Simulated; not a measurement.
Nb₃Sn (A15 (Cr3Si type), space group No. 223), LDA (plane waves, PAW), all energies at zero smearing, with the estimated change up to a 700 eV cutoff added, with one set of potentials and settings (totals compare only within such a set). Cell of 8 atoms (2 Sn, 6 Nb): -38416.355 eV.

| element | reference phase | E (eV/atom) |
|---|---|---|
| Sn | I4_1/amd, 2 atoms in the cell | -5879.5359 |
| Nb | Im-3m, 1 atoms in the cell | -4442.5966 |

Formation energy per atom, worked out: (-38416.355 − 2×(-5879.5359) − 6×(-4442.5966))/8 = -0.213 eV/atom (-21 kJ per mol of atoms), at 0 K, without zero-point energy or fitted corrections.

Measured, for comparison: ΔH_f (eV/atom) -0.16 [room temperature; 298 K; as given in Amanda Wang, Ryan Kingsbury, Matthew McDermott et al., Scientific Reports (2021), doi:10.1038/s41598-021-94550-5] against -0.21. The calculation is for a static lattice.

Space group Pm-3n (A15 (Cr3Si type)). The LDA relaxation kept the symmetry of its start. The run is not spin-polarised. The references are the lowest solids computed at this level, not always the standard phases. Spin–orbit coupling is left out wherever it is not named.

Potentials: the later of the program's two PAW sets.
